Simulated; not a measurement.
According to DFT-PBEsol with PAW potentials, SnO₂ in the rutile structure (P4_2/mnm) relaxes to a = 4.769 Å, c = 3.211 Å. Sn has 6 nearest neighbours from 2.07 Å (octahedral); O has 3 nearest neighbours from 2.07 Å (trigonal planar). Its formation energy from the elements is -1.68 eV/atom, with no fitted shifts.

The Kohn–Sham gap is 0.92 eV (direct). The valence maximum lies at Γ and the conduction minimum at Γ. The screened hybrid HSE06 puts the gap at 2.76 eV. Gap from PBEsol with spin–orbit coupling: 0.93 eV. The electron mass is 0.17, 0.19, 0.19 mₑ (principal values). The hole mass is 1.3, 1.3, 1.7 mₑ (principal values).

An equation-of-state fit gives a bulk modulus of 184 GPa. The relaxed-ion elastic constants in GPa are C11 = 229, C12 = 161, C13 = 143, C33 = 404, C44 = 89.4, C66 = 191. The elastic constants imply a Debye temperature near 519 K. Perturbation theory gives ε∞ = 4.60 (xx = yy), 4.91 (zz). Born charges are Sn +4.27, O -2.14 e.

Measured, for comparison: a (Å) 4.737 [room temperature; as given in Zenji Hiroi, Progress in Solid State Chemistry (2015), arXiv:1503.02262] against 4.769; c (Å) 3.186 [room temperature; as given in Zenji Hiroi, Progress in Solid State Chemistry (2015), arXiv:1503.02262] against 3.211; ε∞ 4.06 [temperature not stated; as given in Jiangang He, Cesare Franchini, Journal of Physics Condensed Matter (2017), arXiv:1706.08159] against 4.70. The calculation is for a static lattice.

Symmetry was held in the PBEsol relaxation. The references are the lowest solids computed at this level, not always the standard phases (solids in place of the gases). Spin–orbit coupling is left out wherever it is not named.

Potentials: the earlier of the program's two PAW sets. The files were generated under PBE; for other functionals the program regenerates the frozen cores, and for LDA and PBEsol the local potential too.
